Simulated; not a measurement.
With DFT-LDA with PAW potentials, Si₂Mo in the MoSi2 or CaC2 type structure (I4/mmm) relaxes to a = 3.174 Å, c = 7.778 Å. Its formation energy from the elements is -590 meV/atom, with no fitted shifts.

Electronic character: metallic (no gap).

An equation-of-state fit gives a bulk modulus of 2250 kbar. The highest mode at Γ lies at 439 cm^-1.

Measured, for comparison: a (Å) 3.205 [temperature not stated; as given in Orest Pavlosiuk, Przemysław Wojciech Swatek, Jian-Ping Wang et al., Physical review. B. (2022), arXiv:2202.05362] against 3.174; c (Å) 7.845 [temperature not stated; as given in Orest Pavlosiuk, Przemysław Wojciech Swatek, Jian-Ping Wang et al., Physical review. B. (2022), arXiv:2202.05362] against 7.778; ΔH_f (eV/atom) -0.50 [room temperature; 298 K; as given in Amanda Wang, Ryan Kingsbury, Matthew McDermott et al., Scientific Reports (2021), doi:10.1038/s41598-021-94550-5] against -0.59. The calculation is for a static lattice.

The cell was relaxed with LDA under the symmetry of its start. No spin polarisation was allowed. As this level gives no gap, phonon frequencies hold no LO–TO term and depend on the k-mesh and smearing (Fermi–Dirac, 0.1 eV here). The references are the lowest solids computed at this level, not always the standard phases. Spin–orbit coupling is left out wherever it is not named.

Potentials: the earlier of the program's two PAW sets. The files were generated under PBE; for other functionals the program regenerates the frozen cores, and for LDA and PBEsol the local potential too.
